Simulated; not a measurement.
# AlBH2 (triplet): one geometry, many settings at angle Al2–B1–H3 = 161.5°

Aim: run AlBH2 (triplet) at one geometry under a spread of methods and options, and see what each costs and gives.

Program: an electronic-structure code, Gaussian basis. Level of theory: the settings change from run to run. These are calculated values, not measurements.

11 further runs of the same task are left out: 6 that didn't finish, 5 set aside as unsound or not needed.

## 1. The geometry

The geometry derives from a PBE0/def2-TZVP stationary point (not a proven minimum). One angle is set to the value named; bond lengths are kept.

4 atoms, charge 0, spin multiplicity 3.

Atoms are counted from 1 here; the program's logs count them from 0.

Bond lengths: B1–Al2 1.909 Å, B1–H3 1.183 Å, Al2–H4 1.571 Å. Angles: Al2–B1–H3 161.5°, B1–Al2–H4 180.0°.

## 2. CASSCF(4,5)/cc-pVDZ

Input file in.yaml:

```yaml
crystal:
  periodic: [false, false, false]
  atoms:
    - {symbol: B, position_ang: [-0.264080, 0.000000, 1.037658]}
    - {symbol: Al, position_ang: [0.042748, 0.000000, -0.846334]}
    - {symbol: H, position_ang: [-0.073907, 0.000000, 2.205361]}
    - {symbol: H, position_ang: [0.295239, 0.000000, -2.396686]}
basis:
  gaussian: {orbitals: cc-pVDZ}
magnetization: {spin_polarized: false, initial_magnetization: 2}
hamiltonian: {pseudopotentials: {relativity: scalar}}
correlation: {active_space: {window: {electrons: 4, orbitals: 5}, states: [{multiplicity: 3, weights: [0.5, 0.5]}], root: 0}}
scf: {lower_state_search: off}
```

Started as:

```bash
dft run in.yaml --threads 1 --pin off --events-out ev --progress --plain --max-ram 2393MiB
```

The log of the run:

```text
Functional definition: HF
  name "HF"
  cite "Fock, Z. Phys. 61, 126 (1930) doi:10.1007/BF01340294"
  parent pbe
  exchange = exact_x
  correlation = 0
these checks for a lower state are left out or cut short: stability, starts, cluster_reference, orbital_swaps, neighbouring_geometries, increment
746 factors; integrals over basis functions are off by at most 2.2e-7 eV
mean field evaluation 1: about -7293.0166 eV, gradient 1.1e1 eV
mean field evaluation 2: about -7293.0490 eV, gradient 1.1e1 eV
mean field evaluation 4: about -7293.9466 eV, gradient 1.8e0 eV
mean field evaluation 8: about -7293.9674 eV, gradient 8.7e-4 eV
mean field -7293.96741239 eV, -268.0483583766 hartree, gradient 1.4e-6 eV, S^2 2.000000; 0 other end points of the search recorded, 0 dependent functions left out
reference -7293.96741239 eV, -268.0483583766 hartree; 11, 9 occupied and 31, 33 virtual orbitals, 746 factors
state -7294.34699390 eV, -268.0623077399 hartree
state -7291.76830659 eV, -267.9675427290 hartree
Total energy: -7294.34699390 eV, -268.0623077399 hartree
Relativity: scalar
Checks for a lower state left out: stability, starts, cluster_reference, orbital_swaps, neighbouring_geometries, increment
```

Run time: 0.87 s. Hardware: 1 thread of Intel Xeon Platinum 8488C, shared host.

From the report: 100 determinants; active occupations (of the averaged states) 1.96, 1.00, 0.51, 0.51, 0.02.

## 3. CCSD on UHF/STO-3G

Input file in.yaml:

```yaml
crystal:
  periodic: [false, false, false]
  atoms:
    - {symbol: B, position_ang: [-0.264080, 0.000000, 1.037658]}
    - {symbol: Al, position_ang: [0.042748, 0.000000, -0.846334]}
    - {symbol: H, position_ang: [-0.073907, 0.000000, 2.205361]}
    - {symbol: H, position_ang: [0.295239, 0.000000, -2.396686]}
basis:
  gaussian: {orbitals: STO-3G, fitting: {mean_field: def2-universal-jkfit}, point_charges: [{charge: -0.50, position_ang: [5.244, -0.339, 0.105]}]}
magnetization: {spin_polarized: true, initial_magnetization: 2}
correlation: {method: ccsd, electrons: outside_noble_gas, diis_vectors: 4}
output: {forces: true}
```

The command is unchanged.

The log of the run:

```text
Functional definition: HF
  name "HF"
  cite "Fock, Z. Phys. 61, 126 (1930) doi:10.1007/BF01340294"
  parent pbe
  exchange = exact_x
  correlation = 0
239 factors; integrals over basis functions are off by at most 7.0e-3 eV
mean field evaluation 1: about -7191.6413 eV, gradient 1.2e1 eV
mean field evaluation 2: about -7193.0593 eV, gradient 4.0e0 eV
mean field evaluation 4: about -7193.3399 eV, gradient 8.3e-1 eV
mean field evaluation 8: about -7193.3738 eV, gradient 1.7e-6 eV
mean field evaluation 16: about -7190.2354 eV, gradient 9.5e-1 eV
mean field evaluation 32: about -7190.0131 eV, gradient 2.7e0 eV
mean field evaluation 64: about -7191.4694 eV, gradient 3.5e0 eV
mean field -7193.37383869 eV, -264.3516127279 hartree, gradient 1.7e-6 eV, S^2 2.041352; 1 other end points of the search recorded, 0 dependent functions left out
determinant -7193.37383869 eV, -264.3516127279 hartree, with singles and doubles -7195.69347310 eV, -264.4368577204 hartree
determinant -7190.25505472 eV, -264.2369995312 hartree, with singles and doubles -7192.04684695 eV, -264.3028466808 hartree
6 core orbitals not correlated: weight in the atoms' cores, before any rotation towards them, 0.999 or more for the frozen orbitals, at most 0.000 for the correlated occupied ones
reference -7193.37383869 eV, -264.3516127279 hartree; 5, 3 occupied and 5, 7 virtual orbitals, 239 factors
second order -1.57024000 eV of doubles, -0.00000000 eV of singles
cycle   1  -2.31961205 eV  change    2.2e-5 eV  update   1.1e-3
cycle   2  -2.31960063 eV  change    1.1e-5 eV  update   7.7e-4
cycle   3  -2.31963374 eV  change   -3.3e-5 eV  update   3.5e-4
cycle   4  -2.31973586 eV  change   -1.0e-4 eV  update   1.2e-4
cycle   5  -2.31987988 eV  change   -1.4e-4 eV  update   3.5e-5
cycle   6  -2.31993506 eV  change   -5.5e-5 eV  update   1.2e-5
cycle   7  -2.31994550 eV  change   -1.0e-5 eV  update   4.6e-6
cycle   8  -2.31994332 eV  change    2.2e-6 eV  update   2.4e-6
cycle   9  -2.31994184 eV  change    1.5e-6 eV  update   8.7e-7
the calculation of the forces begins
Total energy: -7195.69378052 eV, -264.4368690178 hartree
Atom 0 at    -0.264080     0.000000     1.037658 Å, force    -0.183835     0.003797    -2.278528 eV/Å
Atom 1 at     0.042748     0.000000    -0.846334 Å, force     0.591207    -0.009636     1.485161 eV/Å
Atom 2 at    -0.073907     0.000000     2.205361 Å, force     0.143574     0.001682    -0.363327 eV/Å
Atom 3 at     0.295239     0.000000    -2.396686 Å, force    -0.529437     0.002620     1.185267 eV/Å
Dipole moment:     0.066457    -0.001528    -0.586142 e Å
```

Wall time 0.27 s (1 thread of Intel Xeon Platinum 8488C, shared host).

From the report: ⟨S²⟩ of the determinant 2.041 (pure triplet: 2.00); correlation -2.3199 eV; T1 0.035; largest double amplitude 0.09.

## 4. CISD/def2-SVP

Input file in.yaml:

```yaml
crystal:
  periodic: [false, false, false]
  atoms:
    - {symbol: B, position_ang: [-0.264080, 0.000000, 1.037658]}
    - {symbol: Al, position_ang: [0.042748, 0.000000, -0.846334]}
    - {symbol: H, position_ang: [-0.073907, 0.000000, 2.205361]}
    - {symbol: H, position_ang: [0.295239, 0.000000, -2.396686]}
basis:
  gaussian: {orbitals: def2-SVP}
magnetization: {spin_polarized: false, initial_magnetization: 2}
correlation: {active_space: {ras: {orbitals: [3, 2, 31], electrons: 8, max_holes: 2, max_particles: 2}, fixed_orbitals: true}}
```

Same command.

The log of the run:

```text
Functional definition: HF
  name "HF"
  cite "Fock, Z. Phys. 61, 126 (1930) doi:10.1007/BF01340294"
  parent pbe
  exchange = exact_x
  correlation = 0
406 factors; integrals over basis functions are off by at most 1.2e-3 eV
mean field evaluation 1: about -7279.3836 eV, gradient 1.2e1 eV
mean field evaluation 2: about -7279.3997 eV, gradient 1.2e1 eV
mean field evaluation 4: about -7280.2826 eV, gradient 1.9e0 eV
mean field evaluation 8: about -7280.3043 eV, gradient 1.1e-3 eV
mean field -7280.30430044 eV, -267.5462482735 hartree, gradient 6.1e-6 eV, S^2 2.000000; 0 other end points of the search recorded, 0 dependent functions left out
reference -7280.30430044 eV, -267.5462482735 hartree; 11, 9 occupied and 31, 33 virtual orbitals, 406 factors
state -7284.15465540 eV, -267.6877462088 hartree
Total energy: -7284.15465540 eV, -267.6877462088 hartree
```

Wall time 0.99 s (1 thread of Intel Xeon Platinum 8488C, shared host).

From the report: 41,344 determinants.

## 5. CCSD on ROHF/STO-3G

Changes to in.yaml since step 4:

```diff
@@ -8,4 +8,4 @@
 basis:
-  gaussian: {orbitals: def2-SVP}
+  gaussian: {orbitals: STO-3G}
 magnetization: {spin_polarized: false, initial_magnetization: 2}
-correlation: {active_space: {ras: {orbitals: [3, 2, 31], electrons: 8, max_holes: 2, max_particles: 2}, fixed_orbitals: true}}
+correlation: {method: ccsd, electrons: outside_noble_gas}
```

Launched as before.

The log of the run:

```text
Functional definition: HF
  name "HF"
  cite "Fock, Z. Phys. 61, 126 (1930) doi:10.1007/BF01340294"
  parent pbe
  exchange = exact_x
  correlation = 0
179 factors; integrals over basis functions are off by at most 1.2e-4 eV
mean field evaluation 1: about -7191.7190 eV, gradient 1.6e1 eV
mean field evaluation 2: about -7191.7204 eV, gradient 1.6e1 eV
mean field evaluation 4: about -7193.0594 eV, gradient 3.3e0 eV
mean field evaluation 8: about -7193.1203 eV, gradient 1.6e-3 eV
mean field evaluation 16: about -7193.1216 eV, gradient 3.7e-1 eV
mean field evaluation 32: about -7190.1029 eV, gradient 5.8e-1 eV
mean field evaluation 64: about -7189.4669 eV, gradient 1.3e0 eV
mean field -7193.11963824 eV, -264.3422710338 hartree, gradient 8.7e-6 eV, S^2 2.000000; 2 other end points of the search recorded, 0 dependent functions left out
mean field evaluation 96: about -7193.3109 eV, gradient 1.4e-4 eV
determinant -7193.11963824 eV, -264.3422710338 hartree, with singles and doubles -7195.63824131 eV, -264.4348279893 hartree
determinant -7190.12971367 eV, -264.2323933326 hartree, with singles and doubles -7191.95423979 eV, -264.2994434308 hartree
6 core orbitals not correlated: weight in the atoms' cores, before any rotation towards them, 0.999 or more for the frozen orbitals, at most 0.000 for the correlated occupied ones
reference -7193.11963824 eV, -264.3422710338 hartree; 5, 3 occupied and 5, 7 virtual orbitals, 179 factors
second order -1.66622788 eV of doubles, -0.07873068 eV of singles
cycle   1  -2.51859786 eV  change    5.2e-6 eV  update   1.0e-3
cycle   2  -2.51845941 eV  change    1.4e-4 eV  update   6.8e-4
cycle   3  -2.51839055 eV  change    6.9e-5 eV  update   3.1e-4
cycle   4  -2.51841813 eV  change   -2.8e-5 eV  update   1.3e-4
cycle   5  -2.51856662 eV  change   -1.5e-4 eV  update   3.8e-5
cycle   6  -2.51862441 eV  change   -5.8e-5 eV  update   1.2e-5
cycle   7  -2.51863035 eV  change   -5.9e-6 eV  update   3.6e-6
Total energy: -7195.63826859 eV, -264.4348289918 hartree
```

Run time: 0.24 s. Hardware: 1 thread of Intel Xeon Platinum 8488C, shared host.

From the report: correlation -2.5186 eV; T1 0.039; largest double amplitude 0.09.

## 6. BCCD on ROHF/cc-pVDZ

Changes to in.yaml since step 5:

```diff
@@ -8,4 +8,4 @@
 basis:
-  gaussian: {orbitals: STO-3G}
+  gaussian: {orbitals: cc-pVDZ, fitting: {mean_field: def2-universal-jkfit}}
 magnetization: {spin_polarized: false, initial_magnetization: 2}
-correlation: {method: ccsd, electrons: outside_noble_gas}
+correlation: {method: bccd, electrons: outside_noble_gas}
```

Same command.

The log of the run:

```text
Functional definition: HF
  name "HF"
  cite "Fock, Z. Phys. 61, 126 (1930) doi:10.1007/BF01340294"
  parent pbe
  exchange = exact_x
  correlation = 0
239 factors; integrals over basis functions are off by at most 3.7e-1 eV
mean field evaluation 1: about -7282.1394 eV, gradient 1.1e1 eV
mean field evaluation 2: about -7282.9431 eV, gradient 3.9e0 eV
mean field evaluation 4: about -7283.0520 eV, gradient 2.3e-1 eV
mean field evaluation 8: about -7283.0524 eV, gradient 2.3e-6 eV
mean field evaluation 16: about -7280.5157 eV, gradient 2.8e-1 eV
mean field evaluation 32: about -7280.1621 eV, gradient 8.0e-1 eV
mean field -7283.05239947 eV, -267.6472390503 hartree, gradient 2.3e-6 eV, S^2 2.000000; 2 other end points of the search recorded, 0 dependent functions left out
determinant -7283.05239947 eV, -267.6472390503 hartree, with singles and doubles -7287.18129823 eV, -267.7989732809 hartree
determinant -7280.51769389 eV, -267.5540903385 hartree, with singles and doubles -7284.36808044 eV, -267.6955894342 hartree
determinant -7280.15403378 eV, -267.5407260756 hartree, with singles and doubles -7284.12549340 eV, -267.6866745249 hartree
6 core orbitals not correlated: weight in the atoms' cores, before any rotation towards them, 1.000 or more for the frozen orbitals, at most 0.000 for the correlated occupied ones
reference -7283.05239947 eV, -267.6472390503 hartree; 5, 3 occupied and 31, 33 virtual orbitals, 239 factors
second order -3.26002375 eV of doubles, -0.04915243 eV of singles
cycle   1  -4.12570188 eV  change    3.2e-3 eV  update   4.1e-3
cycle   2  -4.12479266 eV  change    9.1e-4 eV  update   1.4e-3
cycle   3  -4.12418889 eV  change    6.0e-4 eV  update   7.6e-4
cycle   4  -4.12418988 eV  change   -9.9e-7 eV  update   3.0e-4
cycle   5  -4.12420330 eV  change   -1.3e-5 eV  update   1.4e-4
cycle   6  -4.12418561 eV  change    1.8e-5 eV  update   6.5e-5
cycle   7  -4.12419228 eV  change   -6.7e-6 eV  update   3.1e-5
cycle   8  -4.12419436 eV  change   -2.1e-6 eV  update   1.4e-5
cycle   9  -4.12419352 eV  change    8.3e-7 eV  update   5.7e-6
Total energy: -7287.17659299 eV, -267.7988003668 hartree
```

Wall time 0.9 s (1 thread of Intel Xeon Platinum 8488C, shared host).

From the report: correlation -4.1242 eV; largest double amplitude 0.07.

[end of part 1 of 2]
